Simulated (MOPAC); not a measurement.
# C5H11N (SMILES NC1CCCC1) at PM6-D3H4X, part 2 of 2

MOPAC 23.2.5.

### Step 3. The doublet cation: a geometry optimisation at PM6-D3H4X

mol.mop reads:

```
PM6-D3H4X DISP DOUBLET CHARGE=1 CYCLES=300 GNORM=0.05 UHF THREADS=1 AUX(PRECISION=6)
C5H11N, PM6-D3H4X

N     -0.311650 +1    -2.015027 +1     0.609625 +1
C      0.343166 +1    -0.687559 +1     0.759403 +1
C      1.133269 +1    -0.221233 +1    -0.500934 +1
C      0.439889 +1     1.047926 +1    -1.035557 +1
C     -0.910147 +1     1.161255 +1    -0.298714 +1
C     -0.727738 +1     0.400959 +1     1.025688 +1
H      0.382663 +1    -2.744590 +1     0.413864 +1
H     -1.025543 +1    -1.990495 +1    -0.127399 +1
H      1.033736 +1    -0.768718 +1     1.636324 +1
H      1.135106 +1    -1.012320 +1    -1.279871 +1
H      2.185510 +1     0.002582 +1    -0.225322 +1
H      1.065386 +1     1.941390 +1    -0.812996 +1
H      0.285451 +1     0.983741 +1    -2.133290 +1
H     -1.713335 +1     0.682448 +1    -0.902195 +1
H     -1.180473 +1     2.222726 +1    -0.118059 +1
H     -1.681946 +1    -0.053811 +1     1.371768 +1
H     -0.357028 +1     1.091998 +1     1.814758 +1
```

The run is started by

```bash
$ mopac mol.mop
```

mol.out:

```text
MOPAC v23.2.5
PM6-D3H4X CALCULATION RESULTS

 *  PM6-D3H4   - CORRECT DISPERSION AND HYDROGEN BOND TERMS USING THE D3H4 METHOD
 *  DOUBLET    - SPIN STATE DEFINED AS A DOUBLET
 *  UHF        - UNRESTRICTED HARTREE-FOCK CALCULATION
 *
 *
 *
 *                 CHARGE ON SYSTEM = +1
 *
 *
 *
 *  THREADS=1  - MULTI-THREADING NOT USED
 *  CYCLES=    - DO A MAXIMUM OF 300 STEPS
 *  GNORM      - EXIT WHEN GRADIENT NORM DROPS BELOW 0.050
 *  AUX        - OUTPUT AUXILIARY INFORMATION
 *  DISP       - PRINT DISPERSION AND HYDROGEN BOND ENERGIES
PM6-D3H4X DISP DOUBLET CHARGE=1 CYCLES=300 GNORM=0.05 UHF THREADS=1 AUX(PRECISION=6)
 C5H11N, PM6-D3H4X

   ATOM   CHEMICAL          X               Y               Z
  NUMBER   SYMBOL      (ANGSTROMS)     (ANGSTROMS)     (ANGSTROMS)

     1       N         -0.31165000  *  -2.01502700  *   0.60962500  *
     2       C          0.34316600  *  -0.68755900  *   0.75940300  *
     3       C          1.13326900  *  -0.22123300  *  -0.50093400  *
     4       C          0.43988900  *   1.04792600  *  -1.03555700  *
     5       C         -0.91014700  *   1.16125500  *  -0.29871400  *
     6       C         -0.72773800  *   0.40095900  *   1.02568800  *
     7       H          0.38266300  *  -2.74459000  *   0.41386400  *
     8       H         -1.02554300  *  -1.99049500  *  -0.12739900  *
     9       H          1.03373600  *  -0.76871800  *   1.63632400  *
    10       H          1.13510600  *  -1.01232000  *  -1.27987100  *
    11       H          2.18551000  *   0.00258200  *  -0.22532200  *
    12       H          1.06538600  *   1.94139000  *  -0.81299600  *
    13       H          0.28545100  *   0.98374100  *  -2.13329000  *
    14       H         -1.71333500  *   0.68244800  *  -0.90219500  *
    15       H         -1.18047300  *   2.22272600  *  -0.11805900  *
    16       H         -1.68194600  *  -0.05381100  *   1.37176800  *
    17       H         -0.35702800  *   1.09199800  *   1.81475800  *

          CARTESIAN COORDINATES

    NO.       ATOM           X           Y           Z

     1         N         -0.3117     -2.0150      0.6096
     2         C          0.3432     -0.6876      0.7594
     3         C          1.1333     -0.2212     -0.5009
     4         C          0.4399      1.0479     -1.0356
     5         C         -0.9101      1.1613     -0.2987
     6         C         -0.7277      0.4010      1.0257
     7         H          0.3827     -2.7446      0.4139
     8         H         -1.0255     -1.9905     -0.1274
     9         H          1.0337     -0.7687      1.6363
    10         H          1.1351     -1.0123     -1.2799
    11         H          2.1855      0.0026     -0.2253
    12         H          1.0654      1.9414     -0.8130
    13         H          0.2855      0.9837     -2.1333
    14         H         -1.7133      0.6824     -0.9022
    15         H         -1.1805      2.2227     -0.1181
    16         H         -1.6819     -0.0538      1.3718
    17         H         -0.3570      1.0920      1.8148

           Empirical Formula: C5 H11 N  =    17 atoms

      MOLECULAR POINT GROUP   :   C1

 DOUBLET STATE CALCULATION

          UHF CALCULATION, NO. OF ALPHA ELECTRONS =   18
                           NO. OF BETA  ELECTRONS =   17

          Geometry optimization using EF

          DIAGONAL MATRIX USED AS START HESSIAN

 CYCLE:     1 TIME:   0.008 TIME LEFT:  2.00D  GRAD.:   118.391 HEAT:  192.5110
 CYCLE:     2 TIME:   0.008 TIME LEFT:  2.00D  GRAD.:   105.814 HEAT:  184.7248
 CYCLE:     3 TIME:   0.000 TIME LEFT:  2.00D  GRAD.:    62.998 HEAT:  180.7699
 CYCLE:     4 TIME:   0.008 TIME LEFT:  2.00D  GRAD.:    38.614 HEAT:  179.5684
 CYCLE:     5 TIME:   0.000 TIME LEFT:  2.00D  GRAD.:    29.174 HEAT:  178.9866
 CYCLE:     6 TIME:   0.008 TIME LEFT:  2.00D  GRAD.:    23.763 HEAT:  178.7545
 CYCLE:     7 TIME:   0.000 TIME LEFT:  2.00D  GRAD.:    17.237 HEAT:  178.6126
 CYCLE:     8 TIME:   0.008 TIME LEFT:  2.00D  GRAD.:    11.225 HEAT:  178.4808
 CYCLE:     9 TIME:   0.000 TIME LEFT:  2.00D  GRAD.:    11.997 HEAT:  178.4228
 CYCLE:    10 TIME:   0.000 TIME LEFT:  2.00D  GRAD.:    13.293 HEAT:  178.3857
 CYCLE:    11 TIME:   0.008 TIME LEFT:  2.00D  GRAD.:    16.258 HEAT:  178.3643
 CYCLE:    12 TIME:   0.000 TIME LEFT:  2.00D  GRAD.:    10.474 HEAT:  178.2831
 CYCLE:    13 TIME:   0.000 TIME LEFT:  2.00D  GRAD.:    10.233 HEAT:  178.2564
 CYCLE:    14 TIME:   0.008 TIME LEFT:  2.00D  GRAD.:     5.983 HEAT:  178.2131
 CYCLE:    15 TIME:   0.000 TIME LEFT:  2.00D  GRAD.:     7.218 HEAT:  178.1943
 CYCLE:    16 TIME:   0.000 TIME LEFT:  2.00D  GRAD.:     3.629 HEAT:  178.1637
 CYCLE:    17 TIME:   0.008 TIME LEFT:  2.00D  GRAD.:     3.835 HEAT:  178.1401
 CYCLE:    18 TIME:   0.000 TIME LEFT:  2.00D  GRAD.:     3.680 HEAT:  178.1294
 CYCLE:    19 TIME:   0.000 TIME LEFT:  2.00D  GRAD.:     1.737 HEAT:  178.1219
 CYCLE:    20 TIME:   0.008 TIME LEFT:  2.00D  GRAD.:     1.360 HEAT:  178.1177
 CYCLE:    21 TIME:   0.000 TIME LEFT:  2.00D  GRAD.:     1.333 HEAT:  178.1140
 CYCLE:    22 TIME:   0.000 TIME LEFT:  2.00D  GRAD.:     1.350 HEAT:  178.1107
 CYCLE:    23 TIME:   0.008 TIME LEFT:  2.00D  GRAD.:     1.312 HEAT:  178.1079
 CYCLE:    24 TIME:   0.000 TIME LEFT:  2.00D  GRAD.:     1.357 HEAT:  178.1051
 CYCLE:    25 TIME:   0.008 TIME LEFT:  2.00D  GRAD.:     1.351 HEAT:  178.1020
 CYCLE:    26 TIME:   0.000 TIME LEFT:  2.00D  GRAD.:     1.684 HEAT:  178.0953
 CYCLE:    27 TIME:   0.000 TIME LEFT:  2.00D  GRAD.:     1.938 HEAT:  178.0879
 CYCLE:    28 TIME:   0.008 TIME LEFT:  2.00D  GRAD.:     1.891 HEAT:  178.0799
 CYCLE:    29 TIME:   0.000 TIME LEFT:  2.00D  GRAD.:     1.543 HEAT:  178.0743
 CYCLE:    30 TIME:   0.000 TIME LEFT:  2.00D  GRAD.:     1.833 HEAT:  178.0659
 CYCLE:    31 TIME:   0.008 TIME LEFT:  2.00D  GRAD.:     1.755 HEAT:  178.0593
 CYCLE:    32 TIME:   0.000 TIME LEFT:  2.00D  GRAD.:     3.566 HEAT:  178.0450
 CYCLE:    33 TIME:   0.008 TIME LEFT:  2.00D  GRAD.:     2.175 HEAT:  178.0310
 CYCLE:    34 TIME:   0.000 TIME LEFT:  2.00D  GRAD.:     1.537 HEAT:  178.0221
 CYCLE:    35 TIME:   0.000 TIME LEFT:  2.00D  GRAD.:     2.411 HEAT:  178.0030
 CYCLE:    36 TIME:   0.008 TIME LEFT:  2.00D  GRAD.:     1.746 HEAT:  177.9944
 CYCLE:    37 TIME:   0.008 TIME LEFT:  2.00D  GRAD.:     2.706 HEAT:  177.9863
 CYCLE:    38 TIME:   0.000 TIME LEFT:  2.00D  GRAD.:     1.155 HEAT:  177.9746
 CYCLE:    39 TIME:   0.008 TIME LEFT:  2.00D  GRAD.:     0.988 HEAT:  177.9728
 CYCLE:    40 TIME:   0.000 TIME LEFT:  2.00D  GRAD.:     1.161 HEAT:  177.9688
 CYCLE:    41 TIME:   0.000 TIME LEFT:  2.00D  GRAD.:     0.917 HEAT:  177.9669
 CYCLE:    42 TIME:   0.008 TIME LEFT:  2.00D  GRAD.:     1.394 HEAT:  177.9627
 CYCLE:    43 TIME:   0.000 TIME LEFT:  2.00D  GRAD.:     1.538 HEAT:  177.9589
 CYCLE:    44 TIME:   0.008 TIME LEFT:  2.00D  GRAD.:     3.623 HEAT:  177.9493
 CYCLE:    45 TIME:   0.000 TIME LEFT:  2.00D  GRAD.:     2.705 HEAT:  177.9380
 CYCLE:    46 TIME:   0.008 TIME LEFT:  2.00D  GRAD.:     3.129 HEAT:  177.9352
 CYCLE:    47 TIME:   0.000 TIME LEFT:  2.00D  GRAD.:     1.975 HEAT:  177.9069
 CYCLE:    48 TIME:   0.008 TIME LEFT:  2.00D  GRAD.:     2.415 HEAT:  177.8846
 CYCLE:    49 TIME:   0.000 TIME LEFT:  2.00D  GRAD.:     3.110 HEAT:  177.8496
 CYCLE:    50 TIME:   0.008 TIME LEFT:  2.00D  GRAD.:     3.831 HEAT:  177.7969
 CYCLE:    51 TIME:   0.000 TIME LEFT:  2.00D  GRAD.:     5.855 HEAT:  177.7601
 CYCLE:    52 TIME:   0.008 TIME LEFT:  2.00D  GRAD.:     5.358 HEAT:  177.7264
 CYCLE:    53 TIME:   0.000 TIME LEFT:  2.00D  GRAD.:     8.648 HEAT:  177.6942
 CYCLE:    54 TIME:   0.008 TIME LEFT:  2.00D  GRAD.:     5.990 HEAT:  177.6628
 CYCLE:    55 TIME:   0.000 TIME LEFT:  2.00D  GRAD.:     3.366 HEAT:  177.6463
 CYCLE:    56 TIME:   0.008 TIME LEFT:  2.00D  GRAD.:     2.223 HEAT:  177.6239
 CYCLE:    57 TIME:   0.000 TIME LEFT:  2.00D  GRAD.:     2.767 HEAT:  177.6133
 CYCLE:    58 TIME:   0.008 TIME LEFT:  2.00D  GRAD.:     1.796 HEAT:  177.6030
 CYCLE:    59 TIME:   0.000 TIME LEFT:  2.00D  GRAD.:     0.765 HEAT:  177.5982
 CYCLE:    60 TIME:   0.000 TIME LEFT:  2.00D  GRAD.:     0.807 HEAT:  177.5964
 CYCLE:    61 TIME:   0.008 TIME LEFT:  2.00D  GRAD.:     0.565 HEAT:  177.5956
 CYCLE:    62 TIME:   0.000 TIME LEFT:  2.00D  GRAD.:     1.445 HEAT:  177.6036
 CYCLE:    63 TIME:   0.008 TIME LEFT:  2.00D  GRAD.:     0.374 HEAT:  177.5947
 CYCLE:    64 TIME:   0.000 TIME LEFT:  2.00D  GRAD.:     0.279 HEAT:  177.5945
 CYCLE:    65 TIME:   0.000 TIME LEFT:  2.00D  GRAD.:     0.499 HEAT:  177.5946
 CYCLE:    66 TIME:   0.008 TIME LEFT:  2.00D  GRAD.:     0.263 HEAT:  177.5944
 CYCLE:    67 TIME:   0.008 TIME LEFT:  2.00D  GRAD.:     2.524 HEAT:  177.6006
 CYCLE:    68 TIME:   0.000 TIME LEFT:  2.00D  GRAD.:     0.188 HEAT:  177.5943
 CYCLE:    69 TIME:   0.008 TIME LEFT:  2.00D  GRAD.:     0.600 HEAT:  177.5948
 CYCLE:    70 TIME:   0.000 TIME LEFT:  2.00D  GRAD.:     0.219 HEAT:  177.5944
 CYCLE:    71 TIME:   0.008 TIME LEFT:  2.00D  GRAD.:     2.223 HEAT:  177.5997
 CYCLE:    72 TIME:   0.000 TIME LEFT:  2.00D  GRAD.:     0.240 HEAT:  177.5941
 CYCLE:    73 TIME:   0.000 TIME LEFT:  2.00D  GRAD.:     0.214 HEAT:  177.5942
 CYCLE:    74 TIME:   0.008 TIME LEFT:  2.00D  GRAD.:     0.369 HEAT:  177.5944
 CYCLE:    75 TIME:   0.000 TIME LEFT:  2.00D  GRAD.:     0.065 HEAT:  177.5942
 CYCLE:    76 TIME:   0.000 TIME LEFT:  2.00D  GRAD.:     0.081 HEAT:  177.5942
 CYCLE:    77 TIME:   0.008 TIME LEFT:  2.00D  GRAD.:     0.031 HEAT:  177.5942

     GRADIENT =  0.03103 IS LESS THAN CUTOFF =  0.05000

 -------------------------------------------------------------------------------
 PM6-D3H4X DISP DOUBLET CHARGE=1 CYCLES=300 GNORM=0.05 UHF THREADS=1 AUX(PRECISION=6)
 C5H11N, PM6-D3H4X

     GEOMETRY OPTIMISED USING EIGENVECTOR FOLLOWING (EF).
     SCF FIELD WAS ACHIEVED

                              PM6-D3H4X CALCULATION

          FINAL HEAT OF FORMATION =        177.59420 KCAL/MOL =     743.05411 KJ/MOL

          TOTAL ENERGY            =     -21541.05681 KCAL/MOL = ELECTRONIC ENERGY + CORE-CORE REPULSION
          ENERGY OF ATOMS         =      21711.07702 KCAL/MOL
                              SUM =        170.02021 KCAL/MOL
          DISPERSION ENERGY       =         -2.28937 KCAL/MOL
          H - H CORRECTION ENERGY =          9.86336 KCAL/MOL
                              SUM =        177.59420 KCAL/MOL = FINAL HEAT OF FORMATION

          TOTAL ENERGY            =       -934.10863 EV
          ELECTRONIC ENERGY       =      -4390.52348 EV
          CORE-CORE REPULSION     =       3456.41484 EV
          COSMO AREA              =        133.35 SQUARE ANGSTROMS
          COSMO VOLUME            =        127.12 CUBIC ANGSTROMS

          GRADIENT NORM           =          0.03103          =       0.00753 PER ATOM
          IONIZATION POTENTIAL    =         15.388527 EV
          ALPHA SOMO LUMO (EV)    =        -15.389 -4.268
          BETA  SOMO LUMO (EV)    =        -15.420 -7.142
          NO. OF ALPHA ELECTRONS  =         18
          NO. OF BETA  ELECTRONS  =         17
          MOLECULAR WEIGHT        =         85.1486         POINT GROUP:  C1

          MOLECULAR DIMENSIONS (Angstroms)

            Atom       Atom       Distance
            H    15    H     7     5.23709
            H    10    H    16     4.01431
            H     9    H    13     3.27614

          SCF CALCULATIONS        =         86

          WALL-CLOCK TIME         =      0.266 SECONDS
          COMPUTATION TIME        =      0.262 SECONDS

   ATOM   CHEMICAL          X               Y               Z
  NUMBER   SYMBOL      (ANGSTROMS)     (ANGSTROMS)     (ANGSTROMS)

     1       N         -0.27513553  *  -1.91598304  *   0.28933468  *
     2       C          0.34035258  *  -0.70688818  *   0.80156229  *
     3       C          1.22979764  *  -0.11973840  *  -0.35857691  *
     4       C          0.31802165  *   0.84093797  *  -1.13685242  *
     5       C         -0.87574854  *   1.19031453  *  -0.22519881  *
     6       C         -0.70456529  *   0.39506106  *   1.08290876  *
     7       H          0.19926478  *  -2.82125434  *   0.36989581  *
     8       H         -1.16810484  *  -1.85763628  *  -0.21490151  *
     9       H          0.97290525  *  -0.94439907  *   1.70349026  *
    10       H          1.67190107  *  -0.90311992  *  -1.01045051  *
    11       H          2.06402871  *   0.44571868  *   0.13416446  *
    12       H          0.88629754  *   1.76616671  *  -1.40872066  *
    13       H         -0.03705421  *   0.37375071  *  -2.08448150  *
    14       H         -1.83798418  *   0.93409367  *  -0.72513344  *
    15       H         -0.89263514  *   2.28692443  *  -0.00615537  *
    16       H         -1.67318435  *  -0.01054732  *   1.45203473  *
    17       H         -0.29358523  *   1.06697404  *   1.88323970  *

                             CARTESIAN COORDINATES

   1    N       -0.275135527    -1.915983044     0.289334676
   2    C        0.340352584    -0.706888183     0.801562290
   3    C        1.229797645    -0.119738396    -0.358576911
   4    C        0.318021655     0.840937972    -1.136852416
   5    C       -0.875748543     1.190314532    -0.225198812
   6    C       -0.704565295     0.395061056     1.082908765
   7    H        0.199264780    -2.821254341     0.369895814
   8    H       -1.168104839    -1.857636277    -0.214901511
   9    H        0.972905253    -0.944399069     1.703490258
  10    H        1.671901067    -0.903119923    -1.010450506
  11    H        2.064028705     0.445718679     0.134164457
  12    H        0.886297544     1.766166708    -1.408720659
  13    H       -0.037054215     0.373750709    -2.084481499
  14    H       -1.837984182     0.934093672    -0.725133437
  15    H       -0.892635141     2.286924433    -0.006155373
  16    H       -1.673184352    -0.010547316     1.452034731
  17    H       -0.293585235     1.066974045     1.883239703

           Empirical Formula: C5 H11 N  =    17 atoms

      MOLECULAR POINT GROUP   :   C1

          ALPHA EIGENVALUES
 -38.51864 -33.69166 -29.59380 -29.49827 -25.49718 -25.05803 -23.86695 -22.13912
 -21.13879 -20.08825 -19.86649 -18.47942 -17.32984 -16.97235 -16.81679 -16.58826
 -16.46862 -15.38853  -4.26753  -2.01728  -1.59497  -1.24363  -0.48025  -0.43913
  -0.29697   0.14153   0.38752   0.80460   0.97718   1.38342   1.56125   1.69515
   2.05131   2.30393   2.42981

           BETA EIGENVALUES
 -36.95595 -33.31225 -29.53497 -29.26706 -25.21560 -24.64680 -23.66186 -21.93218
 -20.70054 -19.94094 -18.84633 -17.58841 -17.23370 -16.80667 -16.57426 -16.48825
 -15.42019  -7.14210  -3.52418  -1.87654  -1.53229  -0.81266  -0.41586  -0.31153
  -0.20670   0.31888   0.41379   0.82306   0.98410   1.39697   1.57060   1.69577
   2.05359   2.30691   2.43196

              NET ATOMIC CHARGES AND DIPOLE CONTRIBUTIONS

  ATOM NO.   TYPE          CHARGE      No. of ELECS.   s-Pop       p-Pop
    1          N           0.024170        4.9758     1.46779     3.50804
    2          C          -0.074689        4.0747     1.13148     2.94321
    3          C          -0.246275        4.2463     1.11518     3.13110
    4          C          -0.267136        4.2671     1.09721     3.16993
    5          C          -0.257677        4.2577     1.09638     3.16129
    6          C          -0.287031        4.2870     1.10644     3.18059
    7          H           0.280993        0.7190     0.71901
    8          H           0.285595        0.7144     0.71441
    9          H           0.194918        0.8051     0.80508
   10          H           0.158249        0.8418     0.84175
   11          H           0.189242        0.8108     0.81076
   12          H           0.175175        0.8248     0.82483
   13          H           0.151484        0.8485     0.84852
   14          H           0.149850        0.8502     0.85015
   15          H           0.171582        0.8284     0.82842
   16          H           0.162649        0.8374     0.83735
   17          H           0.188901        0.8111     0.81110
 DIPOLE           X         Y         Z       TOTAL
 POINT-CHG.    -0.136    -4.760     0.837     4.835
 HYBRID        -0.147    -0.781     0.014     0.795
 SUM           -0.283    -5.541     0.851     5.613

          ATOMIC ORBITAL ELECTRON POPULATIONS

     Atom    s        px        py        pz
    1  N   1.46779   1.18515   1.17654   1.14635
    2  C   1.13148   1.02662   0.86384   1.05275
    3  C   1.11518   1.04841   1.07990   1.00278
    4  C   1.09721   1.01806   1.09567   1.05621
    5  C   1.09638   1.06334   1.12569   0.97226
    6  C   1.10644   1.06267   1.02276   1.09515
    7  H   0.71901
    8  H   0.71441
    9  H   0.80508
   10  H   0.84175
   11  H   0.81076
   12  H   0.82483
   13  H   0.84852
   14  H   0.85015
   15  H   0.82842
   16  H   0.83735
   17  H   0.81110

                    (SZ)    =    0.500000
                    (S**2)  =    0.763609

          ATOMIC ORBITAL SPIN POPULATIONS

    Atom   Total    s     px     py     pz
         Atomic
    1  N  1.0308  0.058  0.241  0.077  0.655
    2  C -0.0726 -0.008 -0.021 -0.040 -0.003
    3  C  0.1100  0.010  0.032  0.034  0.035
    4  C -0.0027 -0.001 -0.002  0.000 -0.000
    5  C  0.0002  0.000  0.001 -0.000 -0.001
    6  C  0.0180  0.001  0.005  0.010  0.002
    7  H -0.0494 -0.049
    8  H -0.0494 -0.049
    9  H  0.0185  0.019
   10  H -0.0047 -0.005
   11  H  0.0011  0.001
   12  H  0.0030  0.003
   13  H  0.0001  0.000
   14  H  0.0000  0.000
   15  H  0.0004  0.000
   16  H -0.0016 -0.002
   17  H -0.0017 -0.002

 *                    *
 * JOB ENDED NORMALLY *
 *                    *

 TOTAL JOB TIME:             0.27 SECONDS

 == MOPAC DONE ==
```

Wall time 0.28 s (1 thread of Arm Neoverse V2, shared host).

Step by step:

| step | energy from the first frame kept (eV) | largest force (eV/Å) |
| --- | --- | --- |
| 0 | 0.0000 | 4.2188 |
| 4 | -0.5865 | 0.6224 |
| 8 | -0.6109 | 0.2473 |
| 12 | -0.6181 | 0.2438 |
| 16 | -0.6232 | 0.0821 |
| 20 | -0.6243 | 0.0287 |
| 24 | -0.6248 | 0.0243 |
| 28 | -0.6260 | 0.0311 |
| 32 | -0.6279 | 0.0513 |
| 36 | -0.6298 | 0.0596 |
| 40 | -0.6307 | 0.0171 |
| 44 | -0.6319 | 0.0489 |
| 48 | -0.6358 | 0.0629 |
| 52 | -0.6425 | 0.1674 |
| 56 | -0.6460 | 0.0555 |
| 60 | -0.6468 | 0.0109 |
| 64 | -0.6468 | 0.0109 |
| 68 | -0.6468 | 0.0148 |
| 72 | -0.6468 | 0.0054 |
| 76 | -0.6469 | 0.0007 |

After the run. Some bond lengths: N1–C2 1.450 Å, C2–C3 1.575 Å, C3–C4 1.536 Å, C4–C5 1.542 Å, C2–C6 1.544 Å, C5–C6 1.540 Å, N1–H7 1.025 Å, N1–H8 1.027 Å, C2–H9 1.127 Å, C3–H10 1.111 Å, C3–H11 1.122 Å, C4–H12 1.119 Å, C4–H13 1.115 Å, C5–H14 1.114 Å, C5–H15 1.118 Å, C6–H16 1.113 Å. Some angles: N1–C2–C3 106.9°, N1–C2–C6 111.8°, C3–C2–C6 104.5°, C2–C3–C4 105.7°, C3–C4–C5 107.6°, C4–C5–C6 107.4°, C2–C6–C5 106.8°, N1–C2–H9 110.2°, C3–C2–H9 110.6°, C6–C2–H9 112.6°.

### Step 4. Results

The summary covers parts 1 to 2.

Level: PM6-D3H4X.

```
                                                               quantity           value
                              run 1, PM6-D3H4X: total energy at the end    -34.62545 Eh
                                        run 1, PM6-D3H4X: dipole moment          1.80 D
                                          run 1, PM6-D3H4X: HOMO energy        -9.24 eV
                                          run 1, PM6-D3H4X: LUMO energy         3.51 eV
                                        run 1, PM6-D3H4X: HOMO–LUMO gap        12.75 eV
                                    run 1, PM6-D3H4X: dispersion energy    -9.29 kJ/mol
                                    run 1, PM6-D3H4X: heat of formation   -8.3 kcal/mol
                                doublet cation: total energy at the end    -34.32786 Eh
                             doublet cation: HOMO energy (over α and β)       -15.39 eV
                             doublet cation: LUMO energy (over α and β)        -7.14 eV
                                      doublet cation: dispersion energy    -9.58 kJ/mol
                                      doublet cation: heat of formation  177.6 kcal/mol
                                                   doublet cation: ⟨S²⟩           0.764
adiabatic ionisation energy (to the doublet cation, no zero-point term)        8.060 eV
```

**Reading.** The adiabatic ionisation energy (to the doublet cation, no zero-point term) is 8.06 eV (778 kJ/mol). The optimisation (run 1, PM6-D3H4X) took 150 steps and changed the energy by -0.186 eV. The measured heat of formation at 298 K is -13.1 kcal/mol (CRC Handbook of Chemistry and Physics); the method is off by +4.9 kcal/mol. The optimisation (doublet cation) took 76 steps and changed the energy by -0.647 eV.
